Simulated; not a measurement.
# SiH− (triplet): correlated methods under varied settings at distance Si1–H2 = 1.256 Å, part 2 of 2

Gaussian basis; the settings change from run to run. Earlier steps stand in the parts before.

### 5 CCSDT(Q)/B/aug-cc-pVDZ

The input, in.yaml:

```yaml
crystal:
  periodic: [false, false, false]
  atoms:
    - {symbol: Si, position_ang: [0.000000, 0.000000, 0.000000]}
    - {symbol: H, position_ang: [0.000000, 0.000000, 1.256000]}
basis:
  gaussian: {orbitals: aug-cc-pVDZ}
total_charge: -1
magnetization: {spin_polarized: false, initial_magnetization: 2}
hamiltonian: {xc: {name: B3LYP}}
correlation: {method: ccsdt_q_b, electrons: outside_noble_gas, diis_vectors: 2}
accuracy: high
```

Run with:

```console
> dft run in.yaml --threads 1 --pin off --events-out ev --progress --plain --max-ram 2393MiB
```

The program printed (excerpt; [...] marks lines left out):

```text
Functional definition: B3LYP
  name "B3LYP"
  cite "Stephens, Devlin, Chabalowski & Frisch, J. Phys. Chem. 98, 11623 (1994) doi:10.1021/j100096a001"
  cite "Becke, Phys. Rev. A 38, 3098 (1988) doi:10.1103/PhysRevA.38.3098"
  cite "Lee, Yang & Parr, Phys. Rev. B 37, 785 (1988) doi:10.1103/PhysRevB.37.785"
  cite "Vosko, Wilk & Nusair, Can. J. Phys. 58, 1200 (1980) doi:10.1139/p80-159"
[...]
600 factors; integrals over basis functions are off by at most 3.4e-9 eV
[...]
mean field -7891.77397120 eV, -290.0173442052 hartree, gradient 2.9e-8 eV, S^2 2.000000; 0 other end points of the search recorded, 0 dependent functions left out
5 core orbitals not correlated: weight in the atoms' cores, before any rotation towards them, 1.000 or more for the frozen orbitals, at most 0.000 for the correlated occupied ones
reference -7875.34249579 eV, -289.4134986214 hartree; 4, 2 occupied and 27, 29 virtual orbitals, 600 factors
second order -2.37212725 eV of doubles, -0.12535459 eV of singles
cycle   1  -2.91709206 eV  change   -4.2e-1 eV  update   6.2e-2
[...]
cycle  39  -3.15732188 eV  change   2.5e-10 eV  update  4.3e-10
perturbative correction -0.00418530 eV, -0.0001538070 hartree
Total energy: -7878.50400297 eV, -289.5296818674 hartree
```

Run time: 7 s. Hardware: 1 thread of Arm Neoverse V1, shared host.

From the report: correlation -3.1615 eV; T1 0.025; largest double amplitude 0.05. The orbitals are Kohn-Sham ones, so correlation energy and T1 don't compare with those on Hartree-Fock orbitals.

### 6 CCSD/aug-cc-pVDZ

The input, in.yaml:

```yaml
crystal:
  periodic: [false, false, false]
  atoms:
    - {symbol: Si, position_ang: [0.000000, 0.000000, 0.000000]}
    - {symbol: H, position_ang: [0.000000, 0.000000, 1.256000]}
basis:
  gaussian: {orbitals: aug-cc-pVDZ}
total_charge: -1
magnetization: {spin_polarized: true, initial_magnetization: 2}
hamiltonian: {xc: {name: B3LYP}}
correlation: {method: ccsd, electrons: valence}
scf: {lower_state_search: off}
output: {forces: true}
```

Same command.

The program printed (excerpt; [...] marks lines left out):

```text
Functional definition: B3LYP
  name "B3LYP"
  cite "Stephens, Devlin, Chabalowski & Frisch, J. Phys. Chem. 98, 11623 (1994) doi:10.1021/j100096a001"
  cite "Becke, Phys. Rev. A 38, 3098 (1988) doi:10.1103/PhysRevA.38.3098"
  cite "Lee, Yang & Parr, Phys. Rev. B 37, 785 (1988) doi:10.1103/PhysRevB.37.785"
  cite "Vosko, Wilk & Nusair, Can. J. Phys. 58, 1200 (1980) doi:10.1139/p80-159"
[...]
363 factors; integrals over basis functions are off by at most 1.3e-3 eV
[...]
mean field -7891.80529475 eV, -290.0184953243 hartree, gradient 2.7e-6 eV, S^2 2.006302; 0 other end points of the search recorded, 0 dependent functions left out
5 core orbitals not correlated: weight in the atoms' cores, before any rotation towards them, 1.000 or more for the frozen orbitals, at most 0.000 for the correlated occupied ones
reference -7875.43930784 eV, -289.4170563986 hartree; 4, 2 occupied and 27, 29 virtual orbitals, 363 factors
second order -2.33137873 eV of doubles, -0.07897210 eV of singles
cycle   1  -2.81957344 eV  change   -4.1e-1 eV  update   5.2e-2
[...]
cycle  12  -2.95156546 eV  change   -2.5e-7 eV  update   1.2e-6
[...]
Total energy: -7878.39087330 eV, -289.5255244286 hartree
Atom 0 at     0.000000     0.000000     0.000000 Å, force    -0.000000     0.000000    -8.126538 eV/Å
Atom 1 at     0.000000     0.000000     1.256000 Å, force     0.000000    -0.000000     8.126538 eV/Å
Dipole moment:     0.000000     0.000000     0.230439 e Å
Checks for a lower state left out: starts, cluster_reference, orbital_swaps, neighbouring_geometries, increment
```

Wall time 1.8 s (1 thread of Arm Neoverse V1, shared host).

From the report: ⟨S²⟩ of the determinant 2.006 (pure triplet: 2.00); correlation -2.9516 eV; T1 0.017; largest double amplitude 0.04. The orbitals are Kohn-Sham ones, so correlation energy and T1 don't compare with those on Hartree-Fock orbitals.

### 7 NEVPT2(2,4)/aug-cc-pVDZ

The input, in.yaml:

```yaml
crystal:
  periodic: [false, false, false]
  atoms:
    - {symbol: Si, position_ang: [0.000000, 0.000000, 0.000000]}
    - {symbol: H, position_ang: [0.000000, 0.000000, 1.256000]}
basis:
  gaussian: {orbitals: aug-cc-pVDZ}
total_charge: -1
magnetization: {spin_polarized: false, initial_magnetization: 2}
correlation: {method: sc_nevpt2, electrons: outside_noble_gas, active_space: {window: {electrons: 2, orbitals: 4}}}
```

Launched as before.

The program printed:

```text
Functional definition: HF
  name "HF"
  cite "Fock, Z. Phys. 61, 126 (1930) doi:10.1007/BF01340294"
  parent pbe
  exchange = exact_x
  correlation = 0
363 factors; integrals over basis functions are off by at most 1.3e-3 eV
mean field evaluation 1: about -7873.9530 eV, gradient 1.2e1 eV
mean field evaluation 2: about -7873.9537 eV, gradient 1.2e1 eV
mean field evaluation 4: about -7875.4459 eV, gradient 1.3e0 eV
mean field evaluation 8: about -7875.4681 eV, gradient 4.8e-4 eV
mean field -7875.46809873 eV, -289.4181144443 hartree, gradient 8.3e-7 eV, S^2 2.000000; 0 other end points of the search recorded, 0 dependent functions left out
reference -7875.46809873 eV, -289.4181144443 hartree; 9, 7 occupied and 27, 29 virtual orbitals, 363 factors
state -7875.58851122 eV, -289.4225395218 hartree
state -7875.58851122 eV, -289.4225395218 hartree; corrected -7877.94530351 eV, -289.5091500410 hartree
Total energy: -7877.94530351 eV, -289.5091500410 hartree
```

It took 0.39 s on 1 thread of Arm Neoverse V1, shared host.

From the report: 4 determinants; active occupations 0.99, 0.99, 0.01, 0.01.

### 8 MP2 on ROHF/cc-pVTZ

The input, in.yaml:

```yaml
crystal:
  periodic: [false, false, false]
  atoms:
    - {symbol: Si, position_ang: [0.000000, 0.000000, 0.000000]}
    - {symbol: H, position_ang: [0.000000, 0.000000, 1.256000]}
basis:
  gaussian: {orbitals: cc-pVTZ}
total_charge: -1
magnetization: {spin_polarized: false, initial_magnetization: 2}
correlation: {method: mp2, electrons: outside_noble_gas}
output: {forces: true}
```

The command is unchanged.

The program printed (excerpt; [...] marks lines left out):

```text
Functional definition: HF
  name "HF"
  cite "Fock, Z. Phys. 61, 126 (1930) doi:10.1007/BF01340294"
  parent pbe
[...]
281 factors; integrals over basis functions are off by at most 1.8e-3 eV
[...]
mean field -7875.44391550 eV, -289.4172257271 hartree, gradient 6.0e-6 eV, S^2 2.000000; 0 other end points of the search recorded, 0 dependent functions left out
[...]
5 core orbitals not correlated: weight in the atoms' cores, before any rotation towards them, 1.000 or more for the frozen orbitals, at most 0.000 for the correlated occupied ones
reference -7875.44391550 eV, -289.4172257271 hartree; 4, 2 occupied and 39, 41 virtual orbitals, 281 factors
second order -2.73344607 eV of doubles, -0.08442019 eV of singles
[...]
Total energy: -7878.26178176 eV, -289.5207804020 hartree
Atom 0 at     0.000000     0.000000     0.000000 Å, force     0.000000    -0.000000    -7.906864 eV/Å
Atom 1 at     0.000000     0.000000     1.256000 Å, force    -0.000000     0.000000     7.906864 eV/Å
Dipole moment:    -0.000000    -0.000000     0.211572 e Å
```

Run time: 0.33 s. Hardware: 1 thread of Arm Neoverse V1, shared host.

### 9 MP2 on UHF/def2-SVP

in.yaml: that of step 8 with these lines changed.

```diff
@@ -6,5 +6,5 @@
 basis:
-  gaussian: {orbitals: cc-pVTZ}
+  gaussian: {orbitals: def2-SVP}
 total_charge: -1
-magnetization: {spin_polarized: false, initial_magnetization: 2}
+magnetization: {spin_polarized: true, initial_magnetization: 2}
 correlation: {method: mp2, electrons: outside_noble_gas}
```

Same command.

The program printed (excerpt; [...] marks lines left out):

```text
Functional definition: HF
  name "HF"
  cite "Fock, Z. Phys. 61, 126 (1930) doi:10.1007/BF01340294"
  parent pbe
[...]
219 factors; integrals over basis functions are off by at most 8.0e-4 eV
[...]
mean field -7872.58810923 eV, -289.3122767824 hartree, gradient 2.9e-6 eV, S^2 2.033220; 0 other end points of the search recorded, 0 dependent functions left out
5 core orbitals not correlated: weight in the atoms' cores, before any rotation towards them, 1.000 or more for the frozen orbitals, at most 0.000 for the correlated occupied ones
reference -7872.58810923 eV, -289.3122767824 hartree; 4, 2 occupied and 14, 16 virtual orbitals, 219 factors
second order -1.89481919 eV of doubles, -0.00000000 eV of singles
[...]
Total energy: -7874.48292842 eV, -289.3819101031 hartree
Atom 0 at     0.000000     0.000000     0.000000 Å, force    -0.000000     0.000000    -8.084223 eV/Å
Atom 1 at     0.000000     0.000000     1.256000 Å, force     0.000000    -0.000000     8.084223 eV/Å
Dipole moment:    -0.000000     0.000000     0.260601 e Å
```

Run time: 0.12 s. Hardware: 1 thread of Arm Neoverse V1, shared host.

From the report: ⟨S²⟩ of the determinant 2.033 (pure triplet: 2.00).

### 10 HF (ROHF)/aug-cc-pVDZ

The input, in.yaml:

```yaml
crystal:
  periodic: [false, false, false]
  atoms:
    - {symbol: Si, position_ang: [0.000000, 0.000000, 0.000000]}
    - {symbol: H, position_ang: [0.000000, 0.000000, 1.256000]}
basis:
  gaussian: {orbitals: aug-cc-pVDZ}
total_charge: -1
magnetization: {spin_polarized: false, initial_magnetization: 2}
hamiltonian: {xc: hf}
output: {forces: true, orbitals: {seedname: orbitals}}
```

Launched as before.

The program printed:

```text
Functional definition: HF
  name "HF"
  cite "Fock, Z. Phys. 61, 126 (1930) doi:10.1007/BF01340294"
  parent pbe
  exchange = exact_x
  correlation = 0
363 factors; integrals over basis functions are off by at most 1.3e-3 eV
mean field evaluation 1: about -7873.9530 eV, gradient 1.2e1 eV
mean field evaluation 2: about -7873.9537 eV, gradient 1.2e1 eV
mean field evaluation 4: about -7875.4459 eV, gradient 1.3e0 eV
mean field evaluation 8: about -7875.4681 eV, gradient 4.8e-4 eV
mean field -7875.46809873 eV, -289.4181144443 hartree, gradient 4.3e-6 eV, S^2 2.000000; 0 other end points of the search recorded, 0 dependent functions left out
the calculation of the forces begins
reference -7875.46809873 eV, -289.4181144443 hartree; 9, 7 occupied and 27, 29 virtual orbitals, 363 factors
Total energy: -7875.46809873 eV, -289.4181144443 hartree
Atom 0 at     0.000000     0.000000     0.000000 Å, force    -0.000000    -0.000000    -8.087040 eV/Å
Atom 1 at     0.000000     0.000000     1.256000 Å, force     0.000000    -0.000000     8.087040 eV/Å
Dipole moment:     0.000000    -0.000000     0.271082 e Å
```

It took 0.24 s on 1 thread of Arm Neoverse V1, shared host.

### 11 All runs side by side

Where basis and cores are those of an earlier FCI/aug-cc-pVDZ run (-7878.5540 eV), and the records show the same count of frozen orbitals and kind of state, the miss against it is given; a blank cell means that this couldn't be shown.

| level | correlated | functions | energy (eV) | from FCI (meV) | time |
| --- | --- | --- | --- | --- | --- |
| CASCI(4,5)/cc-pVDZ |  | 23 | -7875.1656 |  | 0.18 s |
| MRCISD+Q(6,5)/aug-cc-pVDZ | outside noble gas | 36 | -7878.5471 | 6.9 | 0.42 s |
| MRCISD+Q(relaxed)(6,5)/aug-cc-pVDZ (excited root 1 of an average) | valence | 36 | -7876.4027 |  | 2.6 s |
| CCSDT(Q)/B/aug-cc-pVDZ (on B3LYP orbitals) | outside noble gas | 36 | -7878.5040 | 50.0 | 7 s |
| CCSD/aug-cc-pVDZ (on B3LYP orbitals) | valence | 36 | -7878.3909 | 163.2 | 1.8 s |
| NEVPT2(2,4)/aug-cc-pVDZ | outside noble gas | 36 | -7877.9453 | 608.7 | 0.39 s |
| MP2 on ROHF/cc-pVTZ | outside noble gas | 48 | -7878.2618 |  | 0.33 s |
| MP2 on UHF/def2-SVP | outside noble gas | 23 | -7874.4829 |  | 0.12 s |
| HF (ROHF)/aug-cc-pVDZ |  | 36 | -7875.4681 | 3085.9 | 0.24 s |

### 12 Outcome

What follows sums up all 2 parts.

| quantity | value |
| --- | --- |
| runs | 9 |
| quickest | MP2 on UHF/def2-SVP, 0.12 s |
| slowest | CCSDT(Q)/B/aug-cc-pVDZ (on B3LYP orbitals), 7 s |

Total energies in different bases, with other cores or another treatment of relativity can't be set against each other. CCSDT(Q)/B/aug-cc-pVDZ (on B3LYP orbitals) took 59 times as long as MP2 on UHF/def2-SVP; the jobs differ in more than the method. Among the correlated runs with a miss given, it spans +7 to +609 meV. Hartree-Fock, CASSCF and CASCI lack dynamic correlation by design. Cores frozen from Kohn-Sham orbitals shift the total energy.

The anion's highest level is positive in at least one run, so there the basis alone may hold the extra electron.
